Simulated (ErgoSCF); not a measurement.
**H2S (SMILES S) at PBE/pcseg-1**

Aim: a single-point energy of H2S. 

Program for the calculation: ErgoSCF 3.8.

14 further runs of the same task are left out: 5 that didn't finish, 9 set aside as unsound or not needed.

## (1) The system as given

The species is H2S (3 atoms), meant as a singlet with charge 0. SMILES: `S`. The coordinates come from a PBE0-D4/def2-TZVP relaxation.

Bond lengths: S1–H2 1.341 Å, S1–H3 1.341 Å. Angles: H2–S1–H3 92.3°.

## (2) The energy at PBE/pcseg-1

File ergo.in:

```
set_nthreads("env")
molecule_inline
S      0.93635929    -0.53025715     0.46090420
H      0.18500419     1.88537975     0.30689152
H     -1.12136348    -1.35512260    -0.76779572
EOF
scf.convergence_threshold = 1e-06
scf.use_diagonalization = 1
scf.max_number_of_iterations = 70
scf.output_mulliken_pop = 1
spin_polarization = 0
basis = "pcseg-1"
tmpdir = "."
XC.type = "GC2"
run "PBE"
```

The basis set pcseg-1 is read from a file made from the Basis Set Exchange's data (not shown).

On the command line:

```bash
$ ergo < ergo.in
```

What values should one expect? Wanted: total energy; dipole moment.

**Answer.** As computed:

Level: PBE/pcseg-1.

| quantity | value |
| --- | --- |
| total energy | -399.19746 Eh |
| dipole moment | 1.42 D |

**Reading.** Experiment gives 0.97 D for the dipole moment (NIST CCCBDB), so the computed value is 0.45 D (47 %) too high.

**Sources of the measured values.**

From NIST CCCBDB, for the gas: dipole moment 0.97 D.

The ErgoSCF run behind this (3 atoms in its input) took 1.3 s (wall time) on one thread of Arm Neoverse V1. The host was shared, so the time is rough.
